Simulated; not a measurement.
# C₂H₄F₂O: one molecule under many settings

How do the results and run time of C₂H₄F₂O respond when the settings are drawn wide?

The runs use an electronic-structure code, Gaussian basis; the settings change from run to run.

### Step 1. The geometry

The geometry comes from an earlier relaxation with PBE0-D4 in a triple-zeta def2 set; it is a stationary point, not always the lowest conformer.

SMILES `OC(F)CF`, 9 atoms, charge 0, spin multiplicity 1.

Atoms are counted from 1 here; the program's logs count them from 0.

Bond lengths: O1–C2 1.366 Å, O1–H6 0.965 Å, C2–F3 1.385 Å, C2–C4 1.513 Å, C2–H7 1.094 Å, C4–F5 1.382 Å, C4–H8 1.093 Å, C4–H9 1.092 Å. Angles: C2–O1–H6 108.0°, O1–C2–F3 110.3°, O1–C2–C4 112.6°, O1–C2–H7 107.9°, F3–C2–C4 108.2°, F3–C2–H7 107.0°, C4–C2–H7 110.7°, C2–C4–F5 108.9°, C2–C4–H8 109.8°, C2–C4–H9 110.7°, F5–C4–H8 108.2°, F5–C4–H9 108.7°, H8–C4–H9 110.4°.

### Step 2. PBE0/6-31G

Set apart from the defaults: density fitting with cc-pVTZ-jkfit, D3(BJ) with three-body dispersion, high accuracy.

Contents of in.yaml:

```yaml
crystal:
  periodic: [false, false, false]
  atoms:
    - {symbol: O, position_ang: [0.966820, 1.065548, -0.641672]}
    - {symbol: C, position_ang: [0.688260, -0.156278, -0.097355]}
    - {symbol: F, position_ang: [0.780523, -1.144532, -1.062710]}
    - {symbol: C, position_ang: [-0.694070, -0.220020, 0.513198]}
    - {symbol: F, position_ang: [-1.606400, 0.297824, -0.386607]}
    - {symbol: H, position_ang: [0.198182, 1.345648, -1.154060]}
    - {symbol: H, position_ang: [1.452968, -0.370657, 0.655009]}
    - {symbol: H, position_ang: [-0.727048, 0.388342, 1.420766]}
    - {symbol: H, position_ang: [-0.970835, -1.252175, 0.736329]}
basis:
  gaussian: {orbitals: 6-31G, fitting: {mean_field: cc-pVTZ-jkfit}}
hamiltonian: {xc: {name: PBE0}, dispersion: d3bjatm}
accuracy: high
```

On the command line:

```console
> dft run in.yaml --threads 2 --pin off --events-out ev --progress --plain --max-ram 4352MiB
```

What it wrote:

```text
Functional definition: PBE0
  name "PBE0"
  cite "Adamo & Barone, J. Chem. Phys. 110, 6158 (1999) doi:10.1063/1.478522"
  cite "Perdew, Burke & Ernzerhof, Phys. Rev. Lett. 77, 3865 (1996) doi:10.1103/PhysRevLett.77.3865"
  parent pbe
  parameter a = 0.25
  parameter kappa = 0.804
  parameter beta = 0.06672455060314922
  exchange = (1 - a)*pbe_x(kappa = kappa, mu = beta*pi^2/3) + a*exact_x
  correlation = pbe_c(beta = beta)
515 factors; integrals over basis functions are off by at most 4.5e-3 eV
mean field evaluation 1: about -9604.1137 eV, gradient 4.2e1 eV
mean field evaluation 2: about -9602.5822 eV, gradient 5.2e1 eV
mean field evaluation 4: about -9607.0635 eV, gradient 1.3e0 eV
mean field evaluation 8: about -9607.0674 eV, gradient 2.0e-2 eV
mean field evaluation 16: about -9607.0674 eV, gradient 4.7e-8 eV
mean field -9607.06741003 eV, -353.0532154143 hartree, gradient 4.7e-8 eV, S^2 0.000000; 0 other end points of the search recorded, 0 dependent functions left out
reference -9607.06741140 eV, -353.0532154649 hartree; 21, 21 occupied and 32, 32 virtual orbitals, 515 factors
Total energy: -9607.17465570 eV, -353.0571566202 hartree
```

It took 1.2 s on 2 threads of Arm Neoverse V2, shared host.

### Step 3. RPA/def2-mTZVP

Options: charge -1, multiplicity 2.

in.yaml: that of step 2 with these lines changed.

```diff
@@ -13,4 +13,6 @@
 basis:
-  gaussian: {orbitals: 6-31G, fitting: {mean_field: cc-pVTZ-jkfit}}
-hamiltonian: {xc: {name: PBE0}, dispersion: d3bjatm}
-accuracy: high
+  gaussian: {orbitals: def2-mTZVP}
+total_charge: -1
+magnetization: {spin_polarized: true, initial_magnetization: 1}
+hamiltonian: {xc: {name: HF}}
+correlation: {method: rpa}
```

Launched as before.

What it wrote:

```text
Functional definition: HF
  name "HF"
  cite "Fock, Z. Phys. 61, 126 (1930) doi:10.1007/BF01340294"
  parent pbe
  exchange = exact_x
  correlation = 0
1003 factors; integrals over basis functions are off by at most 9.4e-4 eV
mean field evaluation 1: about -9569.5901 eV, gradient 2.4e1 eV
mean field evaluation 2: about -9569.5936 eV, gradient 2.4e1 eV
mean field evaluation 4: about -9572.4960 eV, gradient 3.3e0 eV
mean field evaluation 8: about -9572.6708 eV, gradient 2.2e-1 eV
mean field evaluation 16: about -9572.5683 eV, gradient 2.7e0 eV
mean field evaluation 32: about -9572.6478 eV, gradient 1.8e-1 eV
mean field -9572.67647673 eV, -351.7893719268 hartree, gradient 9.2e-6 eV, S^2 0.751636; 5 other end points of the search recorded, 0 dependent functions left out
5 core orbitals not correlated: weight in the atoms' cores, before any rotation towards them, 1.000 or more for the frozen orbitals, at most 0.000 for the correlated occupied ones
reference -9572.67647673 eV, -351.7893719268 hartree; 17, 16 occupied and 90, 91 virtual orbitals, 1003 factors
Total energy: -9598.71697449 eV, -352.7463425684 hartree
```

Run time: 4.1 s. Hardware: 2 threads of Arm Neoverse V2, shared host.

⟨S²⟩ 0.752.

### Step 4. BHLYP/def2-TZVPD

Options: multiplicity 3, D3(BJ) dispersion.

in.yaml: that of step 3 with these lines changed.

```diff
@@ -13,6 +13,4 @@
 basis:
-  gaussian: {orbitals: def2-mTZVP}
-total_charge: -1
-magnetization: {spin_polarized: true, initial_magnetization: 1}
-hamiltonian: {xc: {name: HF}}
-correlation: {method: rpa}
+  gaussian: {orbitals: def2-TZVPD}
+magnetization: {spin_polarized: true, initial_magnetization: 2}
+hamiltonian: {xc: {name: BHLYP}, dispersion: d3bj}
```

The command is unchanged.

What it wrote:

```text
Functional definition: BHLYP
  name "BHLYP"
  cite "Becke, J. Chem. Phys. 98, 1372 (1993) doi:10.1063/1.464304"
  cite "Becke, Phys. Rev. A 38, 3098 (1988) doi:10.1103/PhysRevA.38.3098"
  cite "Lee, Yang & Parr, Phys. Rev. B 37, 785 (1988) doi:10.1103/PhysRevB.37.785"
  parameter a = 0.5
  exchange = (1 - a)*b88_x + a*exact_x
  correlation = lyp_c
1307 factors; their error is unknown
mean field evaluation 1: about -9607.1003 eV, gradient 3.1e1 eV
mean field evaluation 2: about -9606.7581 eV, gradient 3.6e1 eV
mean field evaluation 4: about -9610.8365 eV, gradient 3.3e0 eV
mean field evaluation 8: about -9611.0694 eV, gradient 1.6e0 eV
mean field evaluation 16: about -9611.5968 eV, gradient 4.0e-1 eV
mean field -9611.59724205 eV, -353.2196836706 hartree, gradient 1.3e-5 eV, S^2 2.006603; 4 other end points of the search recorded, 0 dependent functions left out
reference -9611.59741048 eV, -353.2196898605 hartree; 22, 20 occupied and 208, 210 virtual orbitals, 1307 factors
Total energy: -9611.75967972 eV, -353.2256531451 hartree
```

Wall time 20 s (2 threads of Arm Neoverse V2, shared host); peak memory 0.96 GiB.

⟨S²⟩ 2.007.

### Step 5. rPW86-PBE/aug-cc-pVDZ

Set apart from the defaults: unrestricted orbitals, atoms shaken by 0.08 Å, finite nuclei, relativity set to none.

Contents of in.yaml:

```yaml
crystal:
  periodic: [false, false, false]
  atoms:
    - {symbol: O, position_ang: [1.086348, 1.164408, -0.698917]}
    - {symbol: C, position_ang: [0.705732, -0.127686, -0.165413]}
    - {symbol: F, position_ang: [0.688266, -1.049665, -1.071757]}
    - {symbol: C, position_ang: [-0.753228, -0.383128, 0.573726]}
    - {symbol: F, position_ang: [-1.572893, 0.292730, -0.541972]}
    - {symbol: H, position_ang: [0.187080, 1.423006, -1.212149]}
    - {symbol: H, position_ang: [1.309700, -0.334619, 0.703057]}
    - {symbol: H, position_ang: [-0.740018, 0.557689, 1.371593]}
    - {symbol: H, position_ang: [-0.910944, -1.247805, 0.789104]}
basis:
  gaussian: {orbitals: aug-cc-pVDZ, nuclear_model: gaussian}
magnetization: {spin_polarized: true, initial_magnetization: 0}
hamiltonian: {xc: {name: rPW86-PBE}, pseudopotentials: {relativity: none}}
```

The command is unchanged.

What it wrote:

```text
Functional definition: rPW86-PBE
  name "rPW86-PBE"
  cite "Murray, Lee & Langreth, J. Chem. Theory Comput. 5, 2754 (2009) doi:10.1021/ct900365q"
  cite "Perdew, Burke & Ernzerhof, Phys. Rev. Lett. 77, 3865 (1996) doi:10.1103/PhysRevLett.77.3865"
  parent pbe
  exchange = rpw86_x
  correlation = pbe_c
1263 factors; their error is unknown
mean field evaluation 1: about -9627.8796 eV, gradient 4.3e1 eV
mean field evaluation 2: about -9612.1552 eV, gradient 7.5e1 eV
mean field evaluation 4: about -9635.5645 eV, gradient 4.5e0 eV
mean field evaluation 8: about -9635.6520 eV, gradient 1.8e-1 eV
mean field evaluation 16: about -9635.5996 eV, gradient 3.0e-4 eV
mean field -9635.59959039 eV, -354.1017537029 hartree, gradient 1.1e-5 eV, S^2 0.000000; 0 other end points of the search recorded, 0 dependent functions left out
reference -9635.59974687 eV, -354.1017594535 hartree; 21, 21 occupied and 130, 130 virtual orbitals, 1263 factors
Total energy: -9635.59974687 eV, -354.1017594535 hartree
```

Wall time 11 s (2 threads of Arm Neoverse V2, shared host); peak memory 0.31 GiB.

⟨S²⟩ 0.000.

### Step 6. rPW86-PBE/def2-mTZVP

Set apart from the defaults: D3(BJ) dispersion.

Contents of in.yaml:

```yaml
crystal:
  periodic: [false, false, false]
  atoms:
    - {symbol: O, position_ang: [0.966820, 1.065548, -0.641672]}
    - {symbol: C, position_ang: [0.688260, -0.156278, -0.097355]}
    - {symbol: F, position_ang: [0.780523, -1.144532, -1.062710]}
    - {symbol: C, position_ang: [-0.694070, -0.220020, 0.513198]}
    - {symbol: F, position_ang: [-1.606400, 0.297824, -0.386607]}
    - {symbol: H, position_ang: [0.198182, 1.345648, -1.154060]}
    - {symbol: H, position_ang: [1.452968, -0.370657, 0.655009]}
    - {symbol: H, position_ang: [-0.727048, 0.388342, 1.420766]}
    - {symbol: H, position_ang: [-0.970835, -1.252175, 0.736329]}
basis:
  gaussian: {orbitals: def2-mTZVP}
hamiltonian: {xc: {name: rPW86-PBE}, dispersion: d3bj}
output: {forces: true}
```

The command is unchanged.

What it wrote, cut to the lines that bear on the results:

```text
Functional definition: rPW86-PBE
  name "rPW86-PBE"
  cite "Murray, Lee & Langreth, J. Chem. Theory Comput. 5, 2754 (2009) doi:10.1021/ct900365q"
  cite "Perdew, Burke & Ernzerhof, Phys. Rev. Lett. 77, 3865 (1996) doi:10.1103/PhysRevLett.77.3865"
  parent pbe
[...]
982 factors; their error is unknown
[...]
mean field -9640.69162593 eV, -354.2888825575 hartree, gradient 3.6e-5 eV, S^2 0.000000; 0 other end points of the search recorded, 0 dependent functions left out
[...]
reference -9640.69171125 eV, -354.2888856929 hartree; 21, 21 occupied and 91, 91 virtual orbitals, 982 factors
Total energy: -9640.82141246 eV, -354.2936521244 hartree
Atom 0 at     0.966820     1.065548    -0.641672 Å, force     0.809254     0.731385     0.019202 eV/Å
Atom 1 at     0.688260    -0.156278    -0.097355 Å, force     0.022123     0.120366     0.957286 eV/Å
Atom 2 at     0.780523    -1.144532    -1.062710 Å, force     0.121780    -1.064223    -0.954613 eV/Å
Atom 3 at    -0.694070    -0.220020     0.513198 Å, force     0.376021    -0.395764     0.795803 eV/Å
Atom 4 at    -1.606400     0.297824    -0.386607 Å, force    -0.868462     0.462468    -0.797017 eV/Å
Atom 5 at     0.198182     1.345648    -1.154060 Å, force    -0.551388     0.247288    -0.392447 eV/Å
Atom 6 at     1.452968    -0.370657     0.655009 Å, force     0.117056    -0.005573     0.129732 eV/Å
Atom 7 at    -0.727048     0.388342     1.420766 Å, force     0.007516     0.053066     0.166391 eV/Å
Atom 8 at    -0.970835    -1.252175     0.736329 Å, force    -0.033899    -0.149013     0.075663 eV/Å
Dipole moment:    -0.103541     0.015919     0.418916 e Å
```

It took 3.6 s on 2 threads of Arm Neoverse V2, shared host.

Largest force 1.435 eV/Å, dipole 2.07 D.

### Step 7. r2SCAN50/aug-cc-pVTZ

Set apart from the defaults: D3(BJ) with three-body dispersion.

in.yaml: that of step 6 with these lines changed.

```diff
@@ -13,4 +13,4 @@
 basis:
-  gaussian: {orbitals: def2-mTZVP}
-hamiltonian: {xc: {name: rPW86-PBE}, dispersion: d3bj}
+  gaussian: {orbitals: aug-cc-pVTZ}
+hamiltonian: {xc: {name: r2SCAN50}, dispersion: d3bjatm}
 output: {forces: true}
```

Same command.

What it wrote, cut to the lines that bear on the results:

```text
Functional definition: r2SCAN50
  name "r2SCAN50"
  cite "Bursch, Neugebauer, Ehlert & Grimme, J. Chem. Phys. 156, 134105 (2022) doi:10.1063/5.0086040"
  cite "Furness, Kaplan, Ning, Perdew & Sun, J. Phys. Chem. Lett. 11, 8208 (2020) doi:10.1021/acs.jpclett.0c02405"
  cite "Furness, Kaplan, Ning, Perdew & Sun, J. Phys. Chem. Lett. 11, 9248 (2020) doi:10.1021/acs.jpclett.0c03077"
  parent r2scan
[...]
1370 factors; their error is unknown
[...]
mean field -9616.86084749 eV, -353.4131176028 hartree, gradient 5.0e-5 eV, S^2 0.000000; 0 other end points of the search recorded, 0 dependent functions left out
[...]
reference -9616.86085715 eV, -353.4131179578 hartree; 21, 21 occupied and 301, 301 virtual orbitals, 1370 factors
Total energy: -9616.90161911 eV, -353.4146159324 hartree
Atom 0 at     0.966820     1.065548    -0.641672 Å, force    -0.759120    -0.408141    -0.163691 eV/Å
Atom 1 at     0.688260    -0.156278    -0.097355 Å, force     0.127899    -0.076697    -0.250823 eV/Å
Atom 2 at     0.780523    -1.144532    -1.062710 Å, force    -0.078849     0.622361     0.533119 eV/Å
Atom 3 at    -0.694070    -0.220020     0.513198 Å, force    -0.170345     0.080890    -0.153427 eV/Å
Atom 4 at    -1.606400     0.297824    -0.386607 Å, force     0.509022    -0.253321     0.430601 eV/Å
Atom 5 at     0.198182     1.345648    -1.154060 Å, force     0.564914    -0.185576     0.345716 eV/Å
Atom 6 at     1.452968    -0.370657     0.655009 Å, force    -0.283628     0.046894    -0.288938 eV/Å
Atom 7 at    -0.727048     0.388342     1.420766 Å, force     0.002173    -0.186646    -0.343320 eV/Å
Atom 8 at    -0.970835    -1.252175     0.736329 Å, force     0.087934     0.360237    -0.109236 eV/Å
Dipole moment:    -0.107272     0.009815     0.462939 e Å
```

Run time: 13 s. Hardware: 2 threads of Arm Neoverse V2, shared host; peak memory 1.1 GiB.

Largest force 0.877 eV/Å, dipole 2.28 D.

### Step 8. HSE06/def2-SVP

This run has atoms shaken by 0.08 Å, density fitting with cc-pVTZ-jkfit, finite nuclei.

Contents of in.yaml:

```yaml
crystal:
  periodic: [false, false, false]
  atoms:
    - {symbol: O, position_ang: [1.080971, 1.118033, -0.806946]}
    - {symbol: C, position_ang: [0.676192, -0.208795, -0.157802]}
    - {symbol: F, position_ang: [0.808879, -1.172884, -1.026933]}
    - {symbol: C, position_ang: [-0.787251, -0.089260, 0.432498]}
    - {symbol: F, position_ang: [-1.682897, 0.302498, -0.490554]}
    - {symbol: H, position_ang: [0.146557, 1.183623, -1.059649]}
    - {symbol: H, position_ang: [1.577999, -0.397802, 0.724808]}
    - {symbol: H, position_ang: [-0.743255, 0.474169, 1.418990]}
    - {symbol: H, position_ang: [-0.994583, -1.436286, 0.681591]}
basis:
  gaussian: {orbitals: def2-SVP, fitting: {mean_field: cc-pVTZ-jkfit}, nuclear_model: gaussian}
hamiltonian: {xc: {name: HSE06}}
```

Same command.

What it wrote, cut to the lines that bear on the results:

```text
Functional definition: HSE06
  name "HSE06"
  cite "Heyd, Scuseria & Ernzerhof, J. Chem. Phys. 118, 8207 (2003) doi:10.1063/1.1564060"
  cite "Krukau, Vydrov, Izmaylov & Scuseria, J. Chem. Phys. 125, 224106 (2006) doi:10.1063/1.2404663"
  cite "Heyd & Scuseria, J. Chem. Phys. 120, 7274 (2004) doi:10.1063/1.1668634"
  cite "Ernzerhof & Perdew, J. Chem. Phys. 109, 3313 (1998) doi:10.1063/1.476928"
  cite "Perdew, Burke & Ernzerhof, Phys. Rev. Lett. 77, 3865 (1996) doi:10.1103/PhysRevLett.77.3865"
  parent pbe
[...]
  # The whole range is PBE's own exchange, as in plane waves. The composition of these papers is wPBEh.
[...]
515 factors; integrals over basis functions are off by at most 1.3e-1 eV
515 factors; integrals over basis functions are off by at most 1.8e-7 eV
[...]
mean field -9600.04191082 eV, -352.7950330804 hartree, gradient 3.9e-5 eV, S^2 0.000000; 0 other end points of the search recorded, 0 dependent functions left out
reference -9600.04193503 eV, -352.7950339702 hartree; 21, 21 occupied and 69, 69 virtual orbitals, 515 factors
Total energy: -9600.04193503 eV, -352.7950339702 hartree
```

Wall time 1.1 s (2 threads of Arm Neoverse V2, shared host).

### Step 9. wB97X-V/def2-SVP

Contents of in.yaml:

```yaml
crystal:
  periodic: [false, false, false]
  atoms:
    - {symbol: O, position_ang: [0.966820, 1.065548, -0.641672]}
    - {symbol: C, position_ang: [0.688260, -0.156278, -0.097355]}
    - {symbol: F, position_ang: [0.780523, -1.144532, -1.062710]}
    - {symbol: C, position_ang: [-0.694070, -0.220020, 0.513198]}
    - {symbol: F, position_ang: [-1.606400, 0.297824, -0.386607]}
    - {symbol: H, position_ang: [0.198182, 1.345648, -1.154060]}
    - {symbol: H, position_ang: [1.452968, -0.370657, 0.655009]}
    - {symbol: H, position_ang: [-0.727048, 0.388342, 1.420766]}
    - {symbol: H, position_ang: [-0.970835, -1.252175, 0.736329]}
basis:
  gaussian: {orbitals: def2-SVP}
hamiltonian: {xc: {name: wB97X-V}}
output: {forces: true}
```

The command is unchanged.

What it wrote, cut to the lines that bear on the results:

```text
Functional definition: wB97X-V
  name "wB97X-V"
  cite "Mardirossian & Head-Gordon, Phys. Chem. Chem. Phys. 16, 9904 (2014) doi:10.1039/C3CP54374A"
  cite "Becke, J. Chem. Phys. 107, 8554 (1997) doi:10.1063/1.475007"
  cite "Vydrov & Van Voorhis, J. Chem. Phys. 133, 244103 (2010) doi:10.1063/1.3521275"
[...]
      + integral(e_c_pw_opposite_spin*poly(b97_u_opposite, cos0, cos1)) + vv10(b, c)
885 factors; integrals over basis functions are off by at most 1.1e-3 eV
206 factors; integrals over basis functions are off by at most 6.0e-6 eV
[...]
mean field -9609.32872247 eV, -353.1363171139 hartree, gradient 2.2e-5 eV, S^2 0.000000; 0 other end points of the search recorded, 0 dependent functions left out
[...]
reference -9609.32872126 eV, -353.1363170695 hartree; 21, 21 occupied and 69, 69 virtual orbitals, 885 factors
Total energy: -9609.32872126 eV, -353.1363170695 hartree
Atom 0 at     0.966820     1.065548    -0.641672 Å, force     0.129030     0.114265     0.116457 eV/Å
Atom 1 at     0.688260    -0.156278    -0.097355 Å, force     0.008850    -0.103022    -0.356003 eV/Å
Atom 2 at     0.780523    -1.144532    -1.062710 Å, force    -0.064230    -0.005717     0.024488 eV/Å
Atom 3 at    -0.694070    -0.220020     0.513198 Å, force    -0.123875     0.166286    -0.293105 eV/Å
Atom 4 at    -1.606400     0.297824    -0.386607 Å, force     0.061449     0.064341    -0.097026 eV/Å
Atom 5 at     0.198182     1.345648    -1.154060 Å, force    -0.210948     0.004795    -0.096198 eV/Å
Atom 6 at     1.452968    -0.370657     0.655009 Å, force     0.238651    -0.062892     0.267235 eV/Å
Atom 7 at    -0.727048     0.388342     1.420766 Å, force     0.004479     0.164818     0.318841 eV/Å
Atom 8 at    -0.970835    -1.252175     0.736329 Å, force    -0.043407    -0.342874     0.115312 eV/Å
Dipole moment:    -0.121265     0.014326     0.414675 e Å
```

Run time: 5.5 s. Hardware: 2 threads of Arm Neoverse V2, shared host.

Largest force 0.371 eV/Å, dipole 2.08 D.

### Step 10. PBEsol/def2-SVP

Options: coordinates scaled by 1.12.

Contents of in.yaml:

```yaml
crystal:
  periodic: [false, false, false]
  atoms:
    - {symbol: O, position_ang: [1.082838, 1.193414, -0.718673]}
    - {symbol: C, position_ang: [0.770851, -0.175031, -0.109037]}
    - {symbol: F, position_ang: [0.874186, -1.281876, -1.190235]}
    - {symbol: C, position_ang: [-0.777358, -0.246423, 0.574782]}
    - {symbol: F, position_ang: [-1.799168, 0.333563, -0.433000]}
    - {symbol: H, position_ang: [0.221964, 1.507126, -1.292547]}
    - {symbol: H, position_ang: [1.627324, -0.415135, 0.733610]}
    - {symbol: H, position_ang: [-0.814293, 0.434943, 1.591257]}
    - {symbol: H, position_ang: [-1.087335, -1.402436, 0.824688]}
basis:
  gaussian: {orbitals: def2-SVP}
hamiltonian: {xc: {name: PBEsol}}
output: {forces: true}
```

Launched as before.

What it wrote, cut to the lines that bear on the results:

```text
Functional definition: PBEsol
  name "PBEsol"
  cite "Perdew et al., Phys. Rev. Lett. 100, 136406 (2008) doi:10.1103/PhysRevLett.100.136406"
  cite "Perdew, Burke & Ernzerhof, Phys. Rev. Lett. 77, 3865 (1996) doi:10.1103/PhysRevLett.77.3865"
  parent pbesol
[...]
987 factors; their error is unknown
[...]
mean field -9568.35052514 eV, -351.6303961380 hartree, gradient 1.8e-5 eV, S^2 0.000000; 0 other end points of the search recorded, 0 dependent functions left out
[...]
reference -9568.35055089 eV, -351.6303970843 hartree; 21, 21 occupied and 69, 69 virtual orbitals, 987 factors
Total energy: -9568.35055089 eV, -351.6303970843 hartree
Atom 0 at     1.082838     1.193414    -0.718673 Å, force    -3.166330    -2.952523     0.213938 eV/Å
Atom 1 at     0.770851    -0.175031    -0.109037 Å, force    -0.371306     0.770294    -1.377968 eV/Å
Atom 2 at     0.874186    -1.281876    -1.190235 Å, force    -0.380226     2.860367     2.828344 eV/Å
Atom 3 at    -0.777358    -0.246423     0.574782 Å, force    -0.125447     0.394212    -1.095658 eV/Å
Atom 4 at    -1.799168     0.333563    -0.433000 Å, force     2.852612    -1.422401     2.564071 eV/Å
Atom 5 at     0.221964     1.507126    -1.292547 Å, force     2.325287    -1.431334     1.914103 eV/Å
Atom 6 at     1.627324    -0.415135     0.733610 Å, force    -1.842851     0.602236    -1.994527 eV/Å
Atom 7 at    -0.814293     0.434943     1.591257 Å, force     0.068686    -1.360710    -2.336226 eV/Å
Atom 8 at    -1.087335    -1.402436     0.824688 Å, force     0.639575     2.539859    -0.716076 eV/Å
Dipole moment:    -0.089130     0.037759     0.511643 e Å
```

Wall time 1.1 s (2 threads of Arm Neoverse V2, shared host).

Largest force 4.335 eV/Å, dipole 2.50 D.

### Step 11. All runs side by side

```csv
level,charge,multiplicity,geometry,functions,energy (eV),time
PBE0/6-31G,0,1,relaxed,53,-9607.175,1.2 s
RPA/def2-mTZVP,-1,2,relaxed,112,-9598.717,4.1 s
BHLYP/def2-TZVPD,0,3,relaxed,230,-9611.760,20 s
rPW86-PBE/aug-cc-pVDZ,0,1,shaken,151,-9635.600,11 s
rPW86-PBE/def2-mTZVP,0,1,relaxed,112,-9640.821,3.6 s
r2SCAN50/aug-cc-pVTZ,0,1,relaxed,322,-9616.902,13 s
HSE06/def2-SVP,0,1,shaken,90,-9600.042,1.1 s
wB97X-V/def2-SVP,0,1,relaxed,90,-9609.329,5.5 s
PBEsol/def2-SVP,0,1,scaled,90,-9568.351,1.1 s
```

### Step 12. Outcome

| quantity | value |
| --- | --- |
| runs | 9 |
| quickest | HSE06/def2-SVP, 1.1 s |
| slowest | BHLYP/def2-TZVPD, 20 s |
| spread of total energies, same state and geometry | 33.6 eV |
| dipole, same state and geometry | 2.07 to 2.28 D |

**Reading.** Run time spans a factor of 19, from HSE06/def2-SVP to BHLYP/def2-TZVPD. The jobs differ in tasks and options as well as level. At the PBE0-D4/def2-TZVP geometry and in the same state, runs without warnings or point charges leave forces up to 1.43 eV/Å (rPW86-PBE/def2-mTZVP), against 4.3 eV/Å where the atoms were moved. At that geometry and state the dipole changes by 10 % between the lowest and highest value.
